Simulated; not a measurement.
For rock-salt SnTe (cubic form, which distorts at low temperature), r²SCAN+rVV10 (plane waves, PAW) gives:

equilibrium lattice constant a: 6.330 Å
formation enthalpy: -0.318 eV/atom

Task: What does HSE06 (PAW) give for the same quantities?

Result: 
- lattice constant a: 6.360 Å (goes up by 0.5 %)
- formation enthalpy: -0.328 eV/atom (moves by -0.010 eV/atom)

For comparison: lattice constant a 6.316 Å (measured, room temperature, no zero-point or thermal correction; as tabulated in Maiti et al. (2022), arXiv:2109.01420); formation enthalpy -0.315 ± 0.004 eV/atom (measured, 298 K, copied from a table, unchecked, no zero-point or thermal correction; as tabulated in Wang et al. (2021), doi:10.1038/s41598-021-94550-5).

Changes are worked out from the printed values.

Unless a cell is named, each level is at its own relaxed cell (r²SCAN+rVV10 31.70, HSE06 32.16 Å³/atom).

Levels without +SOC leave out spin–orbit coupling, which shifts energies and cells of such heavy elements.

Caveats: hybrids on metals are sensitive to the k mesh and can open a false gap (HSE06); symmetry holds this phase in the static calculation, where it need not be a minimum (r²SCAN+rVV10, HSE06). The program's density-functional and Hartree–Fock values are scalar-relativistic unless marked +SOC, with PAW data made under PBE.
